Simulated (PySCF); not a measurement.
# BN (triplet): basis, grid and Hamiltonian, part 3 of 3

PySCF 2.14.0; each run moves one setting of the base script, with the edits that it forces. The steps go on from the part before.

### 7 6-31g

Variant 5 changes basis set: aug-cc-pvdz → 6-31g.

File input.py:

```python
from pyscf import gto, dft

mol = gto.M(
    atom='B 0 0 0; N 0 0 1.323',
    basis='6-31g',
    charge=0,
    spin=2,
    verbose=4,
)
mf = dft.ROKS(mol, xc='camb3lyp')
mf.kernel()
mf.analyze()
print('orbital energies (hartree):', mf.mo_energy[..., max(0, mol.nelec[1]-3):mol.nelec[0]+3].round(4))
```

The run is started by

```bash
$ OMP_NUM_THREADS=1 python input.py
```

The program printed:

```text
PySCF version 2.14.0

[INPUT] verbose = 4
[INPUT] num. atoms = 2
[INPUT] num. electrons = 12
[INPUT] charge = 0
[INPUT] spin (= nelec alpha-beta = 2S) = 2
[INPUT] symmetry False subgroup None
[INPUT] Mole.unit = angstrom
[INPUT] Symbol           X                Y                Z      unit          X                Y                Z       unit  Magmom
[INPUT]  1 B      0.000000000000   0.000000000000   0.000000000000 AA    0.000000000000   0.000000000000   0.000000000000 Bohr   0.0
[INPUT]  2 N      0.000000000000   0.000000000000   1.323000000000 AA    0.000000000000   0.000000000000   2.500107662800 Bohr   0.0

nuclear repulsion = 13.9993971142857
number of shells = 10
number of NR pGTOs = 44
number of NR cGTOs = 18
basis = 6-31g
ecp = {}

******** <class 'pyscf.dft.roks.ROKS'> ********
method = ROKS
initial guess = minao
damping factor = 0
level_shift factor = 0
DIIS = <class 'pyscf.scf.diis.CDIIS'>
diis_start_cycle = 1
diis_space = 8
diis_damp = 0
SCF conv_tol = 1e-09
SCF conv_tol_grad = None
SCF max_cycles = 50
direct_scf = True
direct_scf_tol = 1e-13
num. doubly occ = 5  num. singly occ = 2
XC library pyscf.dft.libxc version 7.0.0
    S. Lehtola, C. Steigemann, M. J.T. Oliveira, and M. A.L. Marques.,  SoftwareX 7, 1–5 (2018)
XC functionals = camb3lyp
    T. Yanai, D. P. Tew, and N. C. Handy.,  Chem. Phys. Lett. 393, 51 (2004)
radial grids:
    Treutler-Ahlrichs [JCP 102, 346 (1995); DOI:10.1063/1.469408] (M4) radial grids

becke partition: Becke, JCP 88, 2547 (1988); DOI:10.1063/1.454033
pruning grids: <function nwchem_prune>
grids dens level: 3
symmetrized grids: False
atomic radii adjust function: <function treutler_atomic_radii_adjust>
small_rho_cutoff = 0
Set gradient conv threshold to 3.16228e-05
tot grids = 27952
init E= -79.3537886935312
  HOMO = -0.226316101623977  LUMO = 0.0352496772577024  gap/eV = 7.11757
cycle= 1 E= -79.3059339245101  delta_E= 0.0479  |g|= 0.247  |ddm|= 1.17
  HOMO = -0.254432061906913  LUMO = 0.0472766518987484  gap/eV = 8.20991
cycle= 2 E= -79.2130400358466  delta_E= 0.0929  |g|= 0.585  |ddm|= 0.614
  HOMO = -0.257016399098197  LUMO = 0.0486854767566892  gap/eV = 8.31857
cycle= 3 E= -79.3373006296005  delta_E= -0.124  |g|= 0.0566  |ddm|= 0.402
  HOMO = -0.242279460599071  LUMO = 0.0606366205861611  gap/eV = 8.24277
cycle= 4 E= -79.3391054492568  delta_E= -0.0018  |g|= 0.0309  |ddm|= 0.066
  HOMO = -0.244591843256027  LUMO = 0.0601994822617306  gap/eV = 8.29379
cycle= 5 E= -79.3399887666643  delta_E= -0.000883  |g|= 0.00512  |ddm|= 0.0721
  HOMO = -0.244782828470495  LUMO = 0.0608094322705718  gap/eV = 8.31559
cycle= 6 E= -79.3400302498405  delta_E= -4.15e-05  |g|= 0.000967  |ddm|= 0.0177
  HOMO = -0.244893574565846  LUMO = 0.0608733542132123  gap/eV = 8.32034
cycle= 7 E= -79.3400311350339  delta_E= -8.85e-07  |g|= 0.000248  |ddm|= 0.00263
  HOMO = -0.244884154602932  LUMO = 0.0609023165432685  gap/eV = 8.32087
cycle= 8 E= -79.3400311817909  delta_E= -4.68e-08  |g|= 2.12e-05  |ddm|= 0.000522
  HOMO = -0.244891706815199  LUMO = 0.0609064476540262  gap/eV = 8.32119
cycle= 9 E= -79.3400311831428  delta_E= -1.35e-09  |g|= 6.07e-06  |ddm|= 7.6e-05
  HOMO = -0.244888268123427  LUMO = 0.0609082596201791  gap/eV = 8.32115
cycle= 10 E= -79.3400311832228  delta_E= -8e-11  |g|= 7.5e-07  |ddm|= 2.37e-05
  HOMO = -0.24488919812197  LUMO = 0.0609081342861849  gap/eV = 8.32117
Extra cycle  E= -79.3400311832233  delta_E= -5.4e-13  |g|= 5.56e-07  |ddm|= 1.75e-06
converged SCF energy = -79.3400311832233
**** SCF Summaries ****
Total Energy =                         -79.340031183223331
Nuclear Repulsion Energy =              13.999397114285713
One-electron Energy =                 -134.297995378286828
Two-electron Energy =                   40.958567080777776
Two-electron Coulomb Energy =           51.739099757790697
DFT Exchange-Correlation Energy =      -10.780532677012920
HOMO-LUMO gap [eV] =                     8.321169256044548
**** MO energy ****
                Roothaan           | alpha              | beta
MO #1   energy= -14.4513901609177  | -14.4590728383512  | -14.4437074834836  occ= 2
MO #2   energy= -6.91526569804039  | -6.92352423835619  | -6.90700715774123  occ= 2
MO #3   energy= -0.909066927423765 | -0.939469124573708 | -0.878664731567288 occ= 2
MO #4   energy= -0.433153513439198 | -0.458793372634343 | -0.407513691799255 occ= 2
MO #5   energy= -0.373454279135879 | -0.385401563291601 | -0.361506994980116 occ= 2
MO #6   energy= -0.279468106475397 | -0.426815648286888 | -0.13212061337574  occ= 1
MO #7   energy= -0.24488919812197  | -0.391427238779918 | -0.0983511170266462 occ= 1
MO #8   energy= 0.0609081342861849 | 0.0205842590178106 | 0.101232056571016  occ= 0
MO #9   energy= 0.0609571957292764 | 0.0445735702751877 | 0.0773408211821478 occ= 0
MO #10  energy= 0.236169353230417  | 0.224978844044617  | 0.247359862638521  occ= 0
MO #11  energy= 0.450869113628605  | 0.437353680320183  | 0.464384540834016  occ= 0
MO #12  energy= 0.455630786017214  | 0.449230574119489  | 0.462030997914935  occ= 0
MO #13  energy= 0.480515181668452  | 0.455395984887764  | 0.50563437319207   occ= 0
MO #14  energy= 0.709769021257841  | 0.697651702238202  | 0.721886343209056  occ= 0
MO #15  energy= 0.818749588301095  | 0.802912433502239  | 0.834586743515993  occ= 0
MO #16  energy= 0.819670262836332  | 0.791595738194244  | 0.847744795277989  occ= 0
MO #17  energy= 0.829844721246492  | 0.823943515367635  | 0.835745927125347  occ= 0
MO #18  energy= 1.33445325013925   | 1.31975353864097   | 1.34915296175198   occ= 0
 ** Mulliken pop on meta-lowdin orthogonal AOs  **
 ** Mulliken pop  **
pop of  0 B 1s            1.99969
pop of  0 B 2s            1.09638
pop of  0 B 3s            0.01083
pop of  0 B 2px           0.67529
pop of  0 B 2py           0.29676
pop of  0 B 2pz           0.71508
pop of  0 B 3px           0.00255
pop of  0 B 3py           0.00194
pop of  0 B 3pz           0.03167
pop of  1 N 1s            1.99992
pop of  1 N 2s            1.62951
pop of  1 N 3s            0.01012
pop of  1 N 2px           1.31996
pop of  1 N 2py           0.70274
pop of  1 N 2pz           1.50533
pop of  1 N 3px           0.00067
pop of  1 N 3py           0.00010
pop of  1 N 3pz           0.00147
 ** Mulliken atomic charges  **
charge of    0B =      0.16981
charge of    1N =     -0.16981
Dipole moment(X, Y, Z, Debye):  0.00000, -0.00000, -2.13129
orbital energies (hartree): [-0.9091 -0.4332 -0.3735 -0.2795 -0.2449  0.0609  0.061   0.2362]
```

It took 1.4 s on 1 thread of Arm Neoverse V2, shared host.

Outcome: E(SCF) = -79.340031 Eh (+1.0485 eV from the base), 10 cycles, μ = 2.13 D.

### 8 Comparison

This closing draws on all 3 parts.

```csv
run,E(SCF) (hartree),from base (eV),cycles,SCF dipole (D),functions
base,-79.378565,0,9,2.27,46
cc-pvdz-dk (X2C on),-79.408386,not comparable,9,1.88,28
integration grid 5,-79.378565,0.0000,9,2.27,46
integration grid 0 (poor choice),-79.370274,+0.2256,9,2.27,46
Cartesian functions on,-79.380834,-0.0618,9,2.27,50
6-31g,-79.340031,+1.0485,10,2.13,18
```

Wall time on 1 thread of Arm Neoverse V2, shared host, start-up included: base 2.1 s; cc-pvdz-dk (X2C on) 1.6 s; integration grid 5 4.4 s; integration grid 0 (poor choice) 1.2 s; Cartesian functions on 2.3 s; 6-31g 1.4 s.

What this shows: With integration grid 5 the SCF ends at the base energy. Of the runs whose energies can be compared, “6-31g” moves the SCF energy most (+1.049 eV). 6-31g (18 functions) gives an energy 1.05 eV higher than aug-cc-pvdz (46). Rows marked «poor choice» come from settings spoiled on purpose.
